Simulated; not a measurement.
A calculation on zinc-blende AlAs returned lattice constant a 5.675 Å, bulk modulus 72.1 GPa, formation enthalpy -0.435 eV/atom.

For reference: lattice constant a 5.649 Å (measured, static lattice: zero-point anharmonic expansion removed; as tabulated in Mejia-Rodriguez and Trickey (2018), arXiv:1807.09216); bulk modulus 75 GPa (measured, 0 K value with the zero-point phonon effect removed; as tabulated in Mejia-Rodriguez and Trickey (2018), arXiv:1807.09216); formation enthalpy -0.61 eV/atom (measured, 298 K, not corrected to a static lattice; as tabulated in Zhang et al. (2018), doi:10.1038/s41524-018-0065-z).

Question: Which level of theory produced these numbers?
(A) PBEsol
(B) PBE
(C) PBEsol-D3(BJ)
(D) rVV10

Answer: A, PBEsol

The others give: PBEsol-D3(BJ) 5.624 Å, 76.6 GPa, -0.366 eV/atom; rVV10 5.752 Å, 65.1 GPa, -0.497 eV/atom; PBE 5.728 Å, 67.1 GPa, -0.488 eV/atom.

Unless a cell is named, each level is at its own relaxed cell (PBE 23.50, PBEsol 22.84, PBEsol-D3(BJ) 22.23, rVV10 23.79 Å³/atom).

The program's density-functional and Hartree–Fock values are scalar-relativistic unless marked +SOC, with PAW data made under PBE.
